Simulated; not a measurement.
# C₂HSi (doublet): trial inputs and their diagnosis

3 inputs are run for C₂HSi (doublet) as typed; the log has to tell whether the result can be used and what must change.

Computed with an electronic-structure code, Gaussian basis. Level: the settings change from run to run.

22 further runs of the same task are left out: 11 that didn't finish, 11 set aside as unsound or not needed.

### 1 What is computed

The geometry is a PBE0/def2-TZVP stationary point (not a proven minimum).

4 atoms, charge 0, spin multiplicity 2.

Atoms are counted from 1 here; the program's logs count them from 0.

Bond lengths: C1–C2 1.277 Å, C2–Si3 1.694 Å, Si3–H4 1.502 Å. Angles: C1–C2–Si3 166.4°, C2–Si3–H4 118.3°.

As a file:

```xyz
4

C     0.00000    0.01029    1.91955
C     0.00000    0.13464    0.64851
Si    0.00000   -0.10179   -1.02937
H     0.00000    1.10929   -1.91860
```

### 2 Attempt 1

The input, in.yaml:

```yaml
crystal:
  periodic: [false, false, false]
  atoms:
    - {symbol: C, position_ang: [0.000000, 0.010293, 1.919554]}
    - {symbol: C, position_ang: [0.000000, 0.134643, 0.648509]}
    - {symbol: Si, position_ang: [0.000000, -0.101792, -1.029371]}
    - {symbol: H, position_ang: [0.000000, 1.109295, -1.918604]}
basis:
  gaussian: {orbitals: STO-3G, fitting: {mean_field: def2-universal-jkfit}}
magnetization: {spin_polarized: false, initial_magnetization: 1}
correlation: {method: fic_mrcisd_q, electrons: outside_noble_gas, active_space: {window: {electrons: 40, orbitals: 30}}}
scf: {lower_state_search: light}
```

Run with:

```sh
$ dft run in.yaml --threads 1 --pin off --events-out ev --progress --plain --max-ram 2393MiB
```

What it wrote:

```text
Functional definition: HF
  name "HF"
  cite "Fock, Z. Phys. 61, 126 (1930) doi:10.1007/BF01340294"
  parent pbe
  exchange = exact_x
  correlation = 0
296 factors; integrals over basis functions are off by at most 7.5e-3 eV
mean field evaluation 1: about -9812.6149 eV, gradient 2.2e1 eV
mean field evaluation 2: about -9811.4900 eV, gradient 2.7e1 eV
mean field evaluation 4: about -9815.4835 eV, gradient 1.3e0 eV
mean field evaluation 8: about -9815.5176 eV, gradient 2.7e-1 eV
mean field evaluation 16: about -9815.5845 eV, gradient 1.4e-1 eV
mean field evaluation 32: about -9814.7457 eV, gradient 7.0e0 eV
mean field evaluation 64: about -9809.2322 eV, gradient 2.9e0 eV
mean field evaluation 96: about -9814.7457 eV, gradient 7.0e0 eV
mean field evaluation 128: about -9815.5095 eV, gradient 1.7e-1 eV
mean field -9815.58574544 eV, -360.7161229019 hartree, gradient 2.3e-6 eV, S^2 0.750000; 19 other end points of the search recorded, 0 dependent functions left out
reference -9815.58574544 eV, -360.7161229019 hartree; 14, 13 occupied and 6, 7 virtual orbitals, 296 factors
Error: 40 electrons in 30 orbitals form no window around the highest filled level of the reference
```

Run time: 0.75 s. Hardware: 1 thread of Intel Xeon Platinum 8488C, shared host.

Diagnosis: The run stopped with an error. The active window can't be built from these electrons and orbitals. To mend it, choose counts that fit the spin, the electrons and the basis.

### 3 Attempt 2

The input, in.yaml:

```yaml
crystal:
  periodic: [false, false, false]
  atoms:
    - {symbol: C, position_ang: [0.000000, 0.010293, 1.919554]}
    - {symbol: C, position_ang: [0.000000, 0.134643, 0.648509]}
    - {symbol: Si, position_ang: [0.000000, -0.101792, -1.029371]}
    - {symbol: H, position_ang: [0.000000, 1.109295, -1.918604]}
basis:
  gaussian: {orbitals: def2-SVP}
magnetization: {spin_polarized: false, initial_magnetization: 1}
correlation: {method: full_ci, electrons: valence}
output: {forces: true}
```

Launched as before.

What it wrote:

```text
Error: YAML parse error: error: line 11 column 23: unknown variant `full_ci`, expected one of mp2, rpa, ccsd, ccsd_t, bccd, bccd_t, ccsdt, ccsdt_q, ccsdt_q_b, ccsdtq, fci, sc_nevpt2, fic_nevpt4_sd, fic_mrcisd_q, fic_mrcisd_q_relaxed
  --> <input>:11:23
   |
 9 |   gaussian: {orbitals: def2-SVP}
10 | magnetization: {spin_polarized: false, initial_magnetization: 1}
11 | correlation: {method: full_ci, electrons: valence}
   |                       ^ unknown variant `full_ci`, expected one of mp2, rpa, ccsd, ccsd_t, bccd, bccd_t, ccsdt, ccsdt_q, ccsdt_q_b, ccsdtq, fci, sc_nevpt2, fic_nevpt4_sd, fic_mrcisd_q, fic_mrcisd_q_relaxed
12 | output: {forces: true}
   |
```

Run time: 0.03 s. Hardware: 1 thread of Intel Xeon Platinum 8488C, shared host.

**Diagnosis.** The run was refused. The method's name isn't one that the program knows. Cure: name one from the list in the message.

### 4 Attempt 3

The input, in.yaml:

```yaml
crystal:
  periodic: [false, false, false]
  atoms:
    - {symbol: C, position_ang: [0.000000, 0.010293, 1.919554]}
    - {symbol: C, position_ang: [0.000000, 0.134643, 0.648509]}
    - {symbol: Si, position_ang: [0.000000, -0.101792, -1.029371]}
    - {symbol: H, position_ang: [0.000000, 1.109295, -1.918604]}
basis:
  gaussian: {orbitals: def2-TZVPP}
magnetization: {spin_polarized: false, initial_magnetization: 1}
correlation: {method: ccsdtq, electrons: all}
output: {forces: true}
```

Launched as before.

What it wrote:

```text
Functional definition: HF
  name "HF"
  cite "Fock, Z. Phys. 61, 126 (1930) doi:10.1007/BF01340294"
  parent pbe
  exchange = exact_x
  correlation = 0
1441 factors; integrals over basis functions are off by at most 1.7e-7 eV
mean field evaluation 1: about -9930.2040 eV, gradient 3.2e1 eV
mean field evaluation 2: about -9930.2107 eV, gradient 3.2e1 eV
mean field evaluation 4: about -9934.0250 eV, gradient 5.0e0 eV
mean field evaluation 8: about -9934.2997 eV, gradient 7.8e-1 eV
mean field evaluation 16: about -9934.3182 eV, gradient 2.3e-6 eV
mean field evaluation 32: about -9933.1511 eV, gradient 2.1e0 eV
mean field evaluation 64: about -9932.8915 eV, gradient 4.8e-4 eV
mean field evaluation 96: about -9932.8221 eV, gradient 2.2e0 eV
mean field evaluation 128: about -9932.2523 eV, gradient 1.2e1 eV
mean field evaluation 160: about -9931.9560 eV, gradient 4.8e-2 eV
mean field evaluation 192: about -9931.9560 eV, gradient 7.0e-2 eV
mean field evaluation 224: about -9933.0459 eV, gradient 1.4e0 eV
mean field evaluation 256: about -9926.7721 eV, gradient 1.3e0 eV
mean field evaluation 288: about -9927.5515 eV, gradient 2.3e-3 eV
mean field evaluation 320: about -9934.2714 eV, gradient 1.1e0 eV
mean field evaluation 352: about -9931.3933 eV, gradient 8.0e0 eV
mean field evaluation 384: about -9924.8559 eV, gradient 2.8e0 eV
mean field evaluation 416: about -9927.3657 eV, gradient 4.3e-2 eV
mean field -9934.31821007 eV, -365.0794604975 hartree, gradient 3.8e-6 eV, S^2 0.750000; 9 other end points of the search recorded, 0 dependent functions left out
mean field evaluation 448: about -9934.4660 eV, gradient 2.0e-1 eV
mean field evaluation 480: about -9933.3034 eV, gradient 6.2e0 eV
mean field evaluation 512: about -9932.9796 eV, gradient 4.1e-2 eV
mean field evaluation 544: about -9933.6674 eV, gradient 3.9e0 eV
determinant -9934.31821007 eV, -365.0794604975 hartree, with singles and doubles -9950.14699310 eV, -365.6611575445 hartree
determinant -9932.89147678 eV, -365.0270290160 hartree, with singles and doubles -9948.35763900 eV, -365.5953999943 hartree
determinant -9931.95605203 eV, -364.9926527906 hartree, with singles and doubles -9948.34578132 eV, -365.5949642325 hartree
determinant -9931.86247250 eV, -364.9892138062 hartree, with singles and doubles -9948.34436213 eV, -365.5949120783 hartree
reference -9934.31821007 eV, -365.0794604975 hartree; 14, 13 occupied and 104, 105 virtual orbitals, 1441 factors
```

Wall time 99 s (1 thread of Intel Xeon Platinum 8488C, shared host).

What is wrong: The run was cut at its time limit. The job is too large for the time given. Cure: a smaller basis or space, or a lower level; a longer limit helps only where the log shows it near its end.

### 5 Summary

| attempt | level | ended | cause | time |
| --- | --- | --- | --- | --- |
| 1 | MRCISD+Q(40,30)/STO-3G | stopped by an error | the active window can't be built from these electrons and orbitals | 0.75 s |
| 2 | 'full_ci'/def2-SVP | refused | the method's name isn't one that the program knows | 0.03 s |
| 3 | CCSDTQ on ROHF/def2-TZVPP | cut at its time limit | the job is too large for the time given | 99 s |

1 stopped by an error, 1 refused, 1 cut at its time limit.
